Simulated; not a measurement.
Q: Ba (bcc (W type), Im-3m) is relaxed with PBEsol in a plane-wave PAW code. What lattice parameters of the conventional cell result?

A: a = 4.877 Å.

Measured, for comparison: a (Å) 4.995 [static lattice; 0 K; as given in Gábor I. Csonka, John P. Perdew, Adrienn Ruzsinszky et al., Physical Review B (2009), arXiv:0903.4037] against 4.877. The calculation is for a static lattice.

The cell was relaxed with PBEsol under the symmetry of its start. Scalar-relativistic: spin–orbit coupling is off unless named, which matters more the heavier the elements.

Potentials: the later of the program's two PAW sets.
